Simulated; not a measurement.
# CHSi (doublet): wave-function methods side by side at distance Si1–C2 = 2.088 Å, 6-31G, part 2 of 2

Gaussian basis; 6-31G, core rule «outside noble gas», up to 6 orbitals frozen. The steps go on from the part before.

**11. CASSCF and MRCISD+Q, 3 electrons in 3 orbitals**

The input, in.yaml:

```yaml
crystal:
  periodic: [false, false, false]
  atoms:
    - {symbol: Si, position_ang: [0.000000, 0.000000, 0.196156]}
    - {symbol: C, position_ang: [0.000000, 0.000000, -1.891844]}
    - {symbol: H, position_ang: [0.000000, 0.000000, 1.695689]}
basis:
  gaussian: {orbitals: 6-31G}
magnetization: {spin_polarized: false, initial_magnetization: 1}
correlation: {method: fic_mrcisd_q, electrons: outside_noble_gas, active_space: {window: {electrons: 3, orbitals: 3}}}
```

The run is started by

```bash
dft run in.yaml --threads 1 --pin off --events-out ev --progress --plain --max-ram 2393MiB
```

Log, cut to the lines that bear on the results:

```text
Functional definition: HF
  name "HF"
  cite "Fock, Z. Phys. 61, 126 (1930) doi:10.1007/BF01340294"
  parent pbe
[...]
299 factors; integrals over basis functions are off by at most 1.9e-4 eV
[...]
mean field -8899.10305511 eV, -327.0360052466 hartree, gradient 4.2e-6 eV, S^2 0.750000; 12 other end points of the search recorded, 0 dependent functions left out
reference -8899.10305511 eV, -327.0360052466 hartree; 11, 10 occupied and 13, 14 virtual orbitals, 299 factors
state -8900.40416204 eV, -327.0838200442 hartree
contracted CI cycle   1: correlation 0.00000000 eV, 0.0000000000 hartree, residual 1.09e1 eV
contracted CI cycle   2: correlation -2.86833107 eV, -0.1054092227 hartree, residual 2.84e0 eV
contracted CI cycle   3: correlation -3.12983263 eV, -0.1150192275 hartree, residual 1.21e0 eV
contracted CI cycle   4: correlation -3.18778951 eV, -0.1171491038 hartree, residual 6.99e-1 eV
contracted CI cycle   5: correlation -3.20565106 eV, -0.1178055037 hartree, residual 3.28e-1 eV
contracted CI cycle   6: correlation -3.20934212 eV, -0.1179411476 hartree, residual 1.43e-1 eV
contracted CI cycle   7: correlation -3.21005159 eV, -0.1179672202 hartree, residual 7.18e-2 eV
contracted CI cycle   8: correlation -3.21020737 eV, -0.1179729449 hartree, residual 2.65e-2 eV
contracted CI cycle   9: correlation -3.21022618 eV, -0.1179736362 hartree, residual 7.47e-3 eV
contracted CI cycle  10: correlation -3.21022771 eV, -0.1179736924 hartree, residual 2.22e-3 eV
contracted CI cycle  11: correlation -3.21022785 eV, -0.1179736975 hartree, residual 7.49e-4 eV
state -8900.40416204 eV, -327.0838200442 hartree; corrected -8904.12473280 eV, -327.2205484977 hartree
Total energy: -8904.12473280 eV, -327.2205484977 hartree
```

It took 0.93 s on 1 thread of Arm Neoverse V1, shared host.

From the report: 5 determinants; active occupations 1.66, 1.00, 0.34.

**12. CASSCF and NEVPT2, 3 electrons in 3 orbitals**

in.yaml, as its differences from that of step 11:

```diff
@@ -9,2 +9,2 @@
 magnetization: {spin_polarized: false, initial_magnetization: 1}
-correlation: {method: fic_mrcisd_q, electrons: outside_noble_gas, active_space: {window: {electrons: 3, orbitals: 3}}}
+correlation: {method: sc_nevpt2, electrons: outside_noble_gas, active_space: {window: {electrons: 3, orbitals: 3}}}
```

Launched as before.

Log, cut to the lines that bear on the results:

```text
Functional definition: HF
  name "HF"
  cite "Fock, Z. Phys. 61, 126 (1930) doi:10.1007/BF01340294"
  parent pbe
[...]
299 factors; integrals over basis functions are off by at most 1.9e-4 eV
[...]
mean field -8899.10305511 eV, -327.0360052466 hartree, gradient 4.2e-6 eV, S^2 0.750000; 12 other end points of the search recorded, 0 dependent functions left out
reference -8899.10305511 eV, -327.0360052466 hartree; 11, 10 occupied and 13, 14 virtual orbitals, 299 factors
state -8900.40416204 eV, -327.0838200442 hartree
state -8900.40416204 eV, -327.0838200442 hartree; corrected -8902.93396013 eV, -327.1767884093 hartree
Total energy: -8902.93396013 eV, -327.1767884093 hartree
```

It took 0.84 s on 1 thread of Arm Neoverse V1, shared host.

From the report: 5 determinants; active occupations 1.66, 1.00, 0.34.

**13. CASSCF and MRCISD+Q, 9 electrons in 9 orbitals**

in.yaml, as its differences from that of step 12:

```diff
@@ -9,2 +9,2 @@
 magnetization: {spin_polarized: false, initial_magnetization: 1}
-correlation: {method: sc_nevpt2, electrons: outside_noble_gas, active_space: {window: {electrons: 3, orbitals: 3}}}
+correlation: {method: fic_mrcisd_q, electrons: outside_noble_gas, active_space: {window: {electrons: 9, orbitals: 9}, shells: [{species: C, l: s, shell: 2}, {species: C, l: p, shell: 2}, {species: H, l: s, shell: 1}, {species: Si, l: s, shell: 3}, {species: Si, l: p, shell: 3}]}}
```

The command is unchanged.

Log, cut to the lines that bear on the results:

```text
Functional definition: HF
  name "HF"
  cite "Fock, Z. Phys. 61, 126 (1930) doi:10.1007/BF01340294"
  parent pbe
[...]
502 factors; integrals over basis functions are off by at most 6.3e-8 eV
[...]
mean field -8899.10312804 eV, -327.0360079269 hartree, gradient 4.5e-6 eV, S^2 0.750000; 12 other end points of the search recorded, 0 dependent functions left out
reference -8899.10312804 eV, -327.0360079269 hartree; 11, 10 occupied and 13, 14 virtual orbitals, 502 factors
state -8903.23203905 eV, -327.1877426076 hartree
contracted CI cycle   1: correlation 0.00000000 eV, 0.0000000000 hartree, residual 7.19e0 eV
contracted CI cycle   2: correlation -1.02130407 eV, -0.0375322324 hartree, residual 1.62e0 eV
contracted CI cycle   3: correlation -1.06873285 eV, -0.0392752078 hartree, residual 3.97e-1 eV
contracted CI cycle   4: correlation -1.07135917 eV, -0.0393717234 hartree, residual 1.16e-1 eV
contracted CI cycle   5: correlation -1.07160368 eV, -0.0393807089 hartree, residual 2.91e-2 eV
contracted CI cycle   6: correlation -1.07162006 eV, -0.0393813108 hartree, residual 7.89e-3 eV
contracted CI cycle   7: correlation -1.07162129 eV, -0.0393813562 hartree, residual 2.01e-3 eV
contracted CI cycle   8: correlation -1.07162138 eV, -0.0393813592 hartree, residual 5.43e-4 eV
state -8903.23203905 eV, -327.1877426076 hartree; corrected -8904.33091687 eV, -327.2281256225 hartree
Total energy: -8904.33091687 eV, -327.2281256225 hartree
Checks for a lower state left out: starts, orbital_swaps
```

It took 5.5 s on 1 thread of Arm Neoverse V1, shared host; peak memory 0.3 GiB.

From the report: 3,960 determinants; active occupations 1.97, 1.96, 1.88, 1.79, 0.94, 0.21, 0.12, 0.09, 0.02.

**14. CASSCF and NEVPT2, 9 electrons in 9 orbitals**

The input, in.yaml:

```yaml
crystal:
  periodic: [false, false, false]
  atoms:
    - {symbol: Si, position_ang: [0.000000, 0.000000, 0.196156]}
    - {symbol: C, position_ang: [0.000000, 0.000000, -1.891844]}
    - {symbol: H, position_ang: [0.000000, 0.000000, 1.695689]}
basis:
  gaussian: {orbitals: 6-31G}
magnetization: {spin_polarized: false, initial_magnetization: 1}
correlation: {method: sc_nevpt2, electrons: outside_noble_gas, active_space: {window: {electrons: 9, orbitals: 9}, shells: [{species: C, l: s, shell: 2}, {species: C, l: p, shell: 2}, {species: H, l: s, shell: 1}, {species: Si, l: s, shell: 3}, {species: Si, l: p, shell: 3}]}}
```

Same command.

Log, cut to the lines that bear on the results:

```text
Functional definition: HF
  name "HF"
  cite "Fock, Z. Phys. 61, 126 (1930) doi:10.1007/BF01340294"
  parent pbe
[...]
502 factors; integrals over basis functions are off by at most 6.3e-8 eV
[...]
mean field -8899.10312804 eV, -327.0360079269 hartree, gradient 4.5e-6 eV, S^2 0.750000; 12 other end points of the search recorded, 0 dependent functions left out
reference -8899.10312804 eV, -327.0360079269 hartree; 11, 10 occupied and 13, 14 virtual orbitals, 502 factors
state -8903.23203905 eV, -327.1877426076 hartree
state -8903.23203905 eV, -327.1877426076 hartree; corrected -8904.03276276 eV, -327.2171686611 hartree
Total energy: -8904.03276276 eV, -327.2171686611 hartree
Checks for a lower state left out: starts, orbital_swaps
```

Wall time 4.1 s (1 thread of Arm Neoverse V1, shared host).

From the report: 3,960 determinants; active occupations 1.97, 1.96, 1.88, 1.79, 0.94, 0.21, 0.12, 0.09, 0.02.

**15. Full CI**

The input, in.yaml:

```yaml
crystal:
  periodic: [false, false, false]
  atoms:
    - {symbol: Si, position_ang: [0.000000, 0.000000, 0.196156]}
    - {symbol: C, position_ang: [0.000000, 0.000000, -1.891844]}
    - {symbol: H, position_ang: [0.000000, 0.000000, 1.695689]}
basis:
  gaussian: {orbitals: 6-31G}
magnetization: {spin_polarized: false, initial_magnetization: 1}
correlation: {method: fci, electrons: outside_noble_gas}
```

Launched as before.

Log, cut to the lines that bear on the results:

```text
Functional definition: HF
  name "HF"
  cite "Fock, Z. Phys. 61, 126 (1930) doi:10.1007/BF01340294"
  parent pbe
[...]
502 factors; integrals over basis functions are off by at most 6.3e-8 eV
[...]
mean field -8899.10312804 eV, -327.0360079269 hartree, gradient 4.5e-6 eV, S^2 0.750000; 12 other end points of the search recorded, 0 dependent functions left out
determinant -8899.10312804 eV, -327.0360079269 hartree, with singles and doubles -8903.85665822 eV, -327.2106969387 hartree
determinant -8898.82863236 eV, -327.0259203965 hartree, with singles and doubles -8903.90899550 eV, -327.2126202984 hartree
determinant -8898.72954808 eV, -327.0222791166 hartree, with singles and doubles -8903.88531748 eV, -327.2117501471 hartree
determinant -8896.50227970 eV, -326.9404285131 hartree, with singles and doubles -8901.03682684 eV, -327.1070700470 hartree
determinant -8899.10312804 eV, -327.0360079269 hartree, with singles and doubles -8903.89153342 eV, -327.2119785788 hartree
determinant -8898.82863236 eV, -327.0259203965 hartree, with singles and doubles -8903.92423176 eV, -327.2131802206 hartree
determinant -8898.72954808 eV, -327.0222791166 hartree, with singles and doubles -8903.88589342 eV, -327.2117713125 hartree
unrestricted determinant -8900.33917960 eV, -327.0814319836 hartree, S^2 1.7936
6 core orbitals not correlated: weight in the atoms' cores, before any rotation towards them, 1.000 or more for the frozen orbitals, at most 0.000 for the correlated occupied ones
reference -8899.10312804 eV, -327.0360079269 hartree; 5, 4 occupied and 13, 14 virtual orbitals, 502 factors
state -8904.34406964 eV, -327.2286089781 hartree
6 core orbitals not correlated: weight in the atoms' cores, before any rotation towards them, 1.000 or more for the frozen orbitals, at most 0.000 for the correlated occupied ones
state -8904.34436549 eV, -327.2286198502 hartree
Total energy: -8904.34436549 eV, -327.2286198502 hartree
```

Wall time 5.8 min (1 thread of Arm Neoverse V1, shared host); peak memory 0.84 GiB.

From the report: 6,554,240 determinants, symmetry B1.

**16. Full CI in the symmetry of the determinant**

in.yaml, as its differences from that of step 15:

```diff
@@ -7,3 +7,3 @@
 basis:
-  gaussian: {orbitals: 6-31G}
+  gaussian: {orbitals: 6-31G, occupation: {up: {"A1": 7, "B1": 2, "B2": 2}, down: {"A1": 7, "B1": 2, "B2": 1}}}
 magnetization: {spin_polarized: false, initial_magnetization: 1}
```

The command is unchanged.

Log:

```text
Functional definition: HF
  name "HF"
  cite "Fock, Z. Phys. 61, 126 (1930) doi:10.1007/BF01340294"
  parent pbe
  exchange = exact_x
  correlation = 0
502 factors; integrals over basis functions are off by at most 6.3e-8 eV
mean field evaluation 1: about -8898.3722 eV, gradient 8.3e0 eV
mean field evaluation 2: about -8899.0726 eV, gradient 1.6e0 eV
mean field evaluation 4: about -8899.1031 eV, gradient 5.0e-2 eV
mean field evaluation 8: about -8899.1031 eV, gradient 3.0e-6 eV
mean field -8899.10312804 eV, -327.0360079269 hartree, gradient 3.0e-6 eV, S^2 0.750000; 0 other end points of the search recorded, 0 dependent functions left out
mean field evaluation 16: about -8898.7752 eV, gradient 4.5e-1 eV
unrestricted determinant -8900.33917960 eV, -327.0814319836 hartree, S^2 1.7936
6 core orbitals not correlated: weight in the atoms' cores, before any rotation towards them, 1.000 or more for the frozen orbitals, at most 0.000 for the correlated occupied ones
reference -8899.10312804 eV, -327.0360079269 hartree; 5, 4 occupied and 13, 14 virtual orbitals, 502 factors
state -8904.34406965 eV, -327.2286089785 hartree
Total energy: -8904.34406965 eV, -327.2286089785 hartree
```

Wall time 47 s (1 thread of Arm Neoverse V1, shared host); peak memory 0.73 GiB.

From the report: 6,554,240 determinants, symmetry B2.

**17. Natural occupations**

Natural occupations of the FCI state about the gap (report; correlated orbitals 1 to 10): 1.964, 1.955, 1.868, 1.770, 0.937, 0.227, 0.125, 0.094, 0.024, 0.009. The count of effectively unpaired electrons, Σ n²(2 − n)², is 1.48; a single determinant of this spin has 1.

**18. All levels against the top one**

The yardstick is full CI for this spin, exact in this basis with these frozen cores. Rows without a time come out of other runs: HF, MP2 and CCSD of CCSD(T), CCSDT of CCSDT(Q), CASSCF and MRCISD of the multireference runs.

Differences are taken before rounding.

```
          method  energy from the lowest RHF (kJ/mol)  from FCI (kJ/mol)     time
             UHF                               -119.3             +386.4   0.45 s
            RMP2                               -437.4              +68.3         
            UMP2                               -311.4             +194.4         
            CISD                               -400.0             +105.8      1 s
           RCCSD                               -461.5              +44.2         
           UCCSD                               -463.7              +42.0         
        RCCSD(T)                               -493.9              +11.8    2.6 s
        UCCSD(T)                               -485.5              +20.2    2.6 s
         BCCD(T)                               -493.5              +12.2    2.6 s
          RCCSDT                               -495.7              +10.0         
          UCCSDT                               -495.9               +9.8         
          CISDTQ                               -495.6              +10.1     12 s
       RCCSDT(Q)                               -504.6               +1.1    6.5 s
       UCCSDT(Q)                               -502.4               +3.3      7 s
         RCCSDTQ                               -503.8               +1.9     48 s
     CASSCF pair                               -125.5             +380.2         
     NEVPT2 pair                               -369.6             +136.1   0.84 s
     MRCISD pair                               -435.3              +70.4         
   MRCISD+Q pair                               -484.5              +21.2   0.93 s
  CASSCF valence                               -398.4             +107.3         
  NEVPT2 valence                               -475.6              +30.1    4.1 s
  MRCISD valence                               -501.8               +3.9         
MRCISD+Q valence                               -504.4               +1.3    5.5 s
             FCI                               -505.7                  0  5.8 min
```

Among the levels timed on like hardware and quicker than the yardstick, those that no quicker one beats, quickest first: UHF (0.45 s, +386.4 kJ/mol); NEVPT2 pair (0.84 s, +136.1 kJ/mol); MRCISD+Q pair (0.93 s, +21.2 kJ/mol); RCCSD(T) (2.6 s, +11.8 kJ/mol); MRCISD+Q valence (5.5 s, +1.3 kJ/mol); RCCSDT(Q) (6.5 s, +1.1 kJ/mol).

Left out of the table: RHF (another determinant or state than the rows shown).


**19. Outcome**

What follows sums up all 2 parts.

| quantity | value |
| --- | --- |
| FCI below the RHF energy | -5.2413 eV |
| RMP2 from FCI | +68.3 kJ/mol |
| UMP2 from FCI | +194.4 kJ/mol |
| RCCSD from FCI | +44.2 kJ/mol |
| RCCSD(T) from FCI | +11.8 kJ/mol |
| UCCSD(T) from FCI | +20.2 kJ/mol |
| RCCSDT(Q) from FCI | +1.1 kJ/mol |
| UCCSDT(Q) from FCI | +3.3 kJ/mol |
| NEVPT2 pair from FCI | +136.1 kJ/mol |
| MRCISD+Q pair from FCI | +21.2 kJ/mol |
| NEVPT2 valence from FCI | +30.1 kJ/mol |
| levels within 1 kcal/mol (43 meV) | RCCSDT(Q), UCCSDT(Q), RCCSDTQ, MRCISD valence, MRCISD+Q valence |
| T1 diagnostic | 0.037 |
| effectively unpaired electrons | 1.48 |

**Reading.** RCCSD(T) misses by +11.8 kJ/mol, 2.3 % of the correlation energy. CCSD(T) misses by +11.8 kJ/mol on the restricted determinant and by +20.2 kJ/mol on the unrestricted one; the two need not hold the same state or core. The occupations show some static correlation. Of the multireference levels listed MRCISD+Q valence comes nearest in total energy (+1.3 kJ/mol), which doesn't show that its space is the better one. Coupled cluster took another determinant than the lowest Hartree-Fock one. These misses are within one basis, not against nature; the frozen cores of restricted and unrestricted runs differ, which can shift their rows.

RCCSDT(Q) reaches 1.1 kJ/mol from the reference in 6.5 s, where FCI took 5.8 min; the quickest level in the cost chart, UHF, takes 0.45 s and misses by 386.4 kJ/mol.
